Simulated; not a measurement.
**CH₂N (doublet): correlated methods under varied settings at distance H1–H2 along a hydrogen transfer = 0.783 Å**

What do other methods and options give for CH₂N (doublet) at this geometry, and how long do they take?

The runs use an electronic-structure code, Gaussian basis; the settings change from run to run.

6 further runs of the same task are left out: 1 for a known fault of the program, 1 for a mislabelled method, 4 that didn't finish.

### Step 1. What is computed

The geometry derives from fragments relaxed apart (PBE0/def2-TZVP) and kept rigid, so it is no stationary point. A hydrogen atom is moved between rigid fragments.

4 atoms, charge 0, spin multiplicity 2.

Atoms are counted from 1 here; the program's logs count them from 0.

Bond lengths: H1–H2 0.783 Å, H2–C4 1.320 Å, N3–C4 1.160 Å. Angles: H1–H2–C4 180.0°, H2–C4–N3 180.0°.

Geometry (Å):

```
H     0.0000    0.0000   -1.5373
H     0.0000    0.0000   -0.7543
N     0.0000    0.0000    1.7258
C     0.0000    0.0000    0.5657
```

### Step 2. CCSD on ROHF/cc-pVDZ

The input, in.yaml:

```yaml
crystal:
  periodic: [false, false, false]
  atoms:
    - {symbol: H, position_ang: [0.000000, 0.000000, -1.537271]}
    - {symbol: H, position_ang: [0.000000, 0.000000, -0.754271]}
    - {symbol: N, position_ang: [0.000000, 0.000000, 1.725813]}
    - {symbol: C, position_ang: [0.000000, 0.000000, 0.565729]}
basis:
  gaussian: {orbitals: cc-pVDZ, point_charges: [{charge: -1.00, position_ang: [3.316, -0.311, 0.264]}]}
magnetization: {spin_polarized: false, initial_magnetization: 1}
correlation: {method: ccsd, electrons: outside_noble_gas, diis_vectors: 4}
```

On the command line:

```
> dft run in.yaml --threads 1 --pin off --events-out ev --progress --plain --max-ram 2393MiB
```

Log, shortened:

```text
Functional definition: HF
  name "HF"
  cite "Fock, Z. Phys. 61, 126 (1930) doi:10.1007/BF01340294"
  parent pbe
[...]
355 factors; integrals over basis functions are off by at most 1.3e-3 eV
[...]
mean field -2539.16228405 eV, -93.3124928327 hartree, gradient 2.8e-6 eV, S^2 0.750000; 5 other end points of the search recorded, 0 dependent functions left out
[...]
determinant -2539.16228405 eV, -93.3124928327 hartree, with singles and doubles -2547.92261148 eV, -93.6344289279 hartree
determinant -2536.89799703 eV, -93.2292818195 hartree, with singles and doubles -2544.59751949 eV, -93.5122340513 hartree
2 core orbitals not correlated: weight in the atoms' cores, before any rotation towards them, 1.000 or more for the frozen orbitals, at most 0.000 for the correlated occupied ones
reference -2539.16228405 eV, -93.3124928327 hartree; 6, 5 occupied and 30, 31 virtual orbitals, 355 factors
second order -8.28141582 eV of doubles, -0.14706772 eV of singles
cycle   1  -8.75956887 eV  change    7.6e-4 eV  update   2.0e-3
[...]
cycle  10  -8.76020892 eV  change    2.2e-6 eV  update   1.9e-6
Total energy: -2547.92249296 eV, -93.6344245725 hartree
```

Wall time 2.4 s (1 thread of Intel Xeon Platinum 8488C, shared host).

From the report: correlation -8.7602 eV; T1 0.029; largest double amplitude 0.10.

### Step 3. BCCD(T) on UHF/cc-pVDZ

The input, in.yaml:

```yaml
crystal:
  periodic: [false, false, false]
  atoms:
    - {symbol: H, position_ang: [0.000000, 0.000000, -1.537271]}
    - {symbol: H, position_ang: [0.000000, 0.000000, -0.754271]}
    - {symbol: N, position_ang: [0.000000, 0.000000, 1.725813]}
    - {symbol: C, position_ang: [0.000000, 0.000000, 0.565729]}
basis:
  gaussian: {orbitals: cc-pVDZ}
magnetization: {spin_polarized: true, initial_magnetization: 1}
correlation: {method: bccd_t, electrons: all, diis_vectors: 2}
```

Same command.

Log, shortened:

```text
Functional definition: HF
  name "HF"
  cite "Fock, Z. Phys. 61, 126 (1930) doi:10.1007/BF01340294"
  parent pbe
[...]
355 factors; integrals over basis functions are off by at most 1.3e-3 eV
[...]
mean field -2539.47140554 eV, -93.3238528382 hartree, gradient 1.5e-6 eV, S^2 1.037299; 3 other end points of the search recorded, 0 dependent functions left out
determinant -2539.47140554 eV, -93.3238528382 hartree, with singles and doubles -2547.88441461 eV, -93.6330252190 hartree
determinant -2536.71899178 eV, -93.2227034981 hartree, with singles and doubles -2544.46990567 eV, -93.5075443299 hartree
reference -2539.47140554 eV, -93.3238528382 hartree; 8, 7 occupied and 30, 31 virtual orbitals, 355 factors
second order -7.49111906 eV of doubles, -0.00000000 eV of singles
cycle   1  -8.35721525 eV  change    5.6e-2 eV  update   2.7e-2
[...]
cycle  16  -8.38230938 eV  change    3.7e-6 eV  update   9.8e-6
perturbative correction -0.40547663 eV, -0.0149009912 hartree
Total energy: -2548.25919156 eV, -93.6467980176 hartree
```

It took 3.7 s on 1 thread of Intel Xeon Platinum 8488C, shared host.

From the report: ⟨S²⟩ of the determinant 1.037 (pure doublet: 0.75); correlation -8.7878 eV; largest double amplitude 0.10.

### Step 4. HF/cc-pVDZ

in.yaml: that of step 3 with these lines changed.

```diff
@@ -10,2 +10,4 @@
 magnetization: {spin_polarized: true, initial_magnetization: 1}
-correlation: {method: bccd_t, electrons: all, diis_vectors: 2}
+hamiltonian: {xc: hf}
+scf: {lower_state_search: full}
+output: {forces: true, orbitals: {seedname: orbitals}}
```

Same command.

Log, shortened:

```text
Functional definition: HF
  name "HF"
  cite "Fock, Z. Phys. 61, 126 (1930) doi:10.1007/BF01340294"
  parent pbe
[...]
355 factors; integrals over basis functions are off by at most 1.3e-3 eV
[...]
mean field -2539.47140554 eV, -93.3238528382 hartree, gradient 1.6e-5 eV, S^2 1.037300; 9 other end points of the search recorded, 0 dependent functions left out
[...]
reference -2539.47140554 eV, -93.3238528382 hartree; 8, 7 occupied and 30, 31 virtual orbitals, 355 factors
Total energy: -2539.47140554 eV, -93.3238528382 hartree
Atom 0 at     0.000000     0.000000    -1.537271 Å, force    -0.000000     0.000000    -3.065176 eV/Å
Atom 1 at     0.000000     0.000000    -0.754271 Å, force     0.000000    -0.000000     2.534731 eV/Å
Atom 2 at     0.000000     0.000000     1.725813 Å, force    -0.000000    -0.000000    -0.662329 eV/Å
Atom 3 at     0.000000     0.000000     0.565729 Å, force     0.000000     0.000000     1.192774 eV/Å
Dipole moment:     0.000000     0.000000    -0.678199 e Å
```

Wall time 1.1 s (1 thread of Intel Xeon Platinum 8488C, shared host).

From the report: ⟨S²⟩ of the determinant 1.037 (pure doublet: 0.75).

### Step 5. CISD/cc-pVDZ

in.yaml: that of step 4 with these lines changed.

```diff
@@ -9,5 +9,5 @@
   gaussian: {orbitals: cc-pVDZ}
-magnetization: {spin_polarized: true, initial_magnetization: 1}
-hamiltonian: {xc: hf}
-scf: {lower_state_search: full}
-output: {forces: true, orbitals: {seedname: orbitals}}
+magnetization: {spin_polarized: false, initial_magnetization: 1}
+correlation: {active_space: {ras: {orbitals: [5, 1, 30], electrons: 11, max_holes: 2, max_particles: 2}, fixed_orbitals: true}}
+accuracy: high
+output: {forces: true}
```

Launched as before.

Log, shortened:

```text
Functional definition: HF
  name "HF"
  cite "Fock, Z. Phys. 61, 126 (1930) doi:10.1007/BF01340294"
  parent pbe
[...]
715 factors; integrals over basis functions are off by at most 3.4e-9 eV
[...]
mean field -2539.02062440 eV, -93.3072869368 hartree, gradient 2.5e-8 eV, S^2 0.750000; 3 other end points of the search recorded, 0 dependent functions left out
reference -2539.02062440 eV, -93.3072869368 hartree; 8, 7 occupied and 30, 31 virtual orbitals, 715 factors
state -2547.03537840 eV, -93.6018237136 hartree
[...]
Total energy: -2547.03537840 eV, -93.6018237136 hartree
Atom 0 at     0.000000     0.000000    -1.537271 Å, force    -0.000000    -0.000000    -3.237912 eV/Å
Atom 1 at     0.000000     0.000000    -0.754271 Å, force     0.000000     0.000000     2.961690 eV/Å
Atom 2 at     0.000000     0.000000     1.725813 Å, force    -0.000000    -0.000000     0.797230 eV/Å
Atom 3 at     0.000000     0.000000     0.565729 Å, force     0.000000     0.000000    -0.521008 eV/Å
Dipole moment:     0.000000     0.000000    -0.630196 e Å
```

Wall time 4.3 s (1 thread of Intel Xeon Platinum 8488C, shared host).

From the report: 16,422 determinants.

### Step 6. BCCD(T) on UHF/STO-3G

The input, in.yaml:

```yaml
crystal:
  periodic: [false, false, false]
  atoms:
    - {symbol: H, position_ang: [0.000000, 0.000000, -1.537271]}
    - {symbol: H, position_ang: [0.000000, 0.000000, -0.754271]}
    - {symbol: N, position_ang: [0.000000, 0.000000, 1.725813]}
    - {symbol: C, position_ang: [0.000000, 0.000000, 0.565729]}
basis:
  gaussian: {orbitals: STO-3G}
magnetization: {spin_polarized: true, initial_magnetization: 1}
correlation: {method: bccd_t, electrons: outside_noble_gas}
```

Launched as before.

Log, shortened:

```text
Functional definition: HF
  name "HF"
  cite "Fock, Z. Phys. 61, 126 (1930) doi:10.1007/BF01340294"
  parent pbe
[...]
157 factors; integrals over basis functions are off by at most 3.8e-5 eV
[...]
mean field -2506.33877742 eV, -92.1062512127 hartree, gradient 8.7e-7 eV, S^2 1.184103; 1 other end points of the search recorded, 0 dependent functions left out
2 core orbitals not correlated: weight in the atoms' cores, before any rotation towards them, 1.000 or more for the frozen orbitals, at most 0.000 for the correlated occupied ones
reference -2506.33877742 eV, -92.1062512127 hartree; 6, 5 occupied and 4, 5 virtual orbitals, 157 factors
second order -3.09340886 eV of doubles, -0.00000000 eV of singles
cycle   1  -3.52630193 eV  change   -4.3e-1 eV  update   1.1e-1
[...]
cycle  15  -4.38701444 eV  change    8.2e-6 eV  update   3.1e-6
perturbative correction -0.07745204 eV, -0.0028463101 hartree
Total energy: -2510.80324390 eV, -92.2703173297 hartree
```

Wall time 0.79 s (1 thread of Intel Xeon Platinum 8488C, shared host).

From the report: ⟨S²⟩ of the determinant 1.184 (pure doublet: 0.75); correlation -4.4645 eV; largest double amplitude 0.14.

### Step 7. NEVPT2(1,10)/6-31G*

The input, in.yaml:

```yaml
crystal:
  periodic: [false, false, false]
  atoms:
    - {symbol: H, position_ang: [0.000000, 0.000000, -1.537271]}
    - {symbol: H, position_ang: [0.000000, 0.000000, -0.754271]}
    - {symbol: N, position_ang: [0.000000, 0.000000, 1.725813]}
    - {symbol: C, position_ang: [0.000000, 0.000000, 0.565729]}
basis:
  gaussian: {orbitals: "6-31G*", fitting: {mean_field: def2-universal-jkfit}}
magnetization: {spin_polarized: false, initial_magnetization: 1}
correlation: {method: sc_nevpt2, electrons: valence, active_space: {window: {electrons: 1, orbitals: 10}, states: [{multiplicity: 2, weights: [0.5, 1, 1, 1]}], root: 2}}
scf: {lower_state_search: light}
```

Launched as before.

Log, shortened:

```text
Functional definition: HF
  name "HF"
  cite "Fock, Z. Phys. 61, 126 (1930) doi:10.1007/BF01340294"
  parent pbe
[...]
188 factors; integrals over basis functions are off by at most 1.1e-1 eV
[...]
mean field -2538.68832712 eV, -93.2950752368 hartree, gradient 6.9e-7 eV, S^2 0.750000; 5 other end points of the search recorded, 0 dependent functions left out
reference -2538.68832712 eV, -93.2950752368 hartree; 8, 7 occupied and 26, 27 virtual orbitals, 188 factors
state -2538.21017983 eV, -93.2775036483 hartree
state -2530.05676941 eV, -92.9778713417 hartree
state -2530.05676941 eV, -92.9778713417 hartree
state -2524.88683019 eV, -92.7878795798 hartree
state -2538.21017983 eV, -93.2775036483 hartree; corrected -2546.46564082 eV, -93.5808862439 hartree
state -2530.05676941 eV, -92.9778713417 hartree; corrected -2538.04718374 eV, -93.2715136523 hartree
state -2530.05676941 eV, -92.9778713417 hartree; corrected -2538.04718374 eV, -93.2715136523 hartree
state -2524.88683019 eV, -92.7878795798 hartree; corrected -2533.98979305 eV, -93.1224072947 hartree
WARN: 6 active orbitals are nearly empty or full. The corrections depend on them more than the energy does, and are more stable in an active space without them
Total energy: -2538.04718374 eV, -93.2715136523 hartree
```

Wall time 1.3 s (1 thread of Intel Xeon Platinum 8488C, shared host).

From the report: 5 determinants; active occupations (of the averaged states) 0.29, 0.29, 0.29, 0.14, 0.00, 0.00, 0.00, 0.00, 0.00, 0.00. The report marks this result as in doubt.

### Step 8. CCSDT/cc-pVDZ

The input, in.yaml:

```yaml
crystal:
  periodic: [false, false, false]
  atoms:
    - {symbol: H, position_ang: [0.000000, 0.000000, -1.537271]}
    - {symbol: H, position_ang: [0.000000, 0.000000, -0.754271]}
    - {symbol: N, position_ang: [0.000000, 0.000000, 1.725813]}
    - {symbol: C, position_ang: [0.000000, 0.000000, 0.565729]}
basis:
  gaussian: {orbitals: cc-pVDZ}
magnetization: {spin_polarized: true, initial_magnetization: 1}
hamiltonian: {xc: {name: PBE}}
correlation: {method: ccsdt, electrons: valence, diis_vectors: 12}
```

The command is unchanged.

Log, shortened:

```text
Functional definition: PBE
  name "PBE"
  cite "Perdew, Burke & Ernzerhof, Phys. Rev. Lett. 77, 3865 (1996) doi:10.1103/PhysRevLett.77.3865"
  parent pbe
[...]
645 factors; integrals over basis functions are off by at most 1.4e-7 eV
[...]
mean field -2551.89898307 eV, -93.7805578884 hartree, gradient 8.8e-7 eV, S^2 0.756237; 0 other end points of the search recorded, 0 dependent functions left out
2 core orbitals not correlated: weight in the atoms' cores, before any rotation towards them, 1.000 or more for the frozen orbitals, at most 0.000 for the correlated occupied ones
reference -2538.64124711 eV, -93.2933450786 hartree; 6, 5 occupied and 30, 31 virtual orbitals, 645 factors
second order -8.89010552 eV of doubles, -0.43733702 eV of singles
cycle   1  -8.46515729 eV  change    8.5e-1 eV  update   1.3e-1
[...]
cycle  18  -9.46974189 eV  change   -5.4e-7 eV  update   4.5e-7
Total energy: -2548.11098900 eV, -93.6413516741 hartree
```

Wall time 13 s (1 thread of Intel Xeon Platinum 8488C, shared host).

From the report: ⟨S²⟩ of the determinant 0.756 (pure doublet: 0.75); correlation -9.4697 eV; T1 0.020; largest double amplitude 0.11. The orbitals are Kohn-Sham ones, so correlation energy and T1 don't compare with those on Hartree-Fock orbitals.

### Step 9. The runs in one table

Where basis and cores are those of an earlier RCCSDT(Q)/cc-pVDZ run (-2548.2078 eV), and the state is the same kind, the miss against it is given. † marks a result that the program doubts.

```csv
level,correlated,functions,energy (eV),from RCCSDT(Q) (meV),time
CCSD on ROHF/cc-pVDZ (beside a point charge),outside noble gas,38,-2547.9225,,2.4 s
BCCD(T) on UHF/cc-pVDZ,all,38,-2548.2592,,3.7 s
HF/cc-pVDZ,,38,-2539.4714,8736.4,1.1 s
CISD/cc-pVDZ,valence,38,-2547.0354,,4.3 s
BCCD(T) on UHF/STO-3G,outside noble gas,12,-2510.8032,,0.79 s
"NEVPT2(1,10)/6-31G* (excited root 2 of an average) †",valence,34,-2538.0472,,1.3 s
CCSDT/cc-pVDZ (on PBE orbitals),valence,38,-2548.1110,96.9,13 s
```

### Step 10. Outcome

| quantity | value |
| --- | --- |
| runs | 7 |
| quickest | BCCD(T) on UHF/STO-3G, 0.79 s |
| slowest | CCSDT/cc-pVDZ (on PBE orbitals), 13 s |

**Reading.** Total energies in different bases, with other cores or another treatment of relativity can't be set against each other. CCSDT/cc-pVDZ (on PBE orbitals) took 16 times as long as BCCD(T) on UHF/STO-3G; the jobs differ in more than the method. Hartree-Fock, CASSCF and CASCI lack dynamic correlation by design. Cores frozen from Kohn-Sham orbitals shift the total energy.
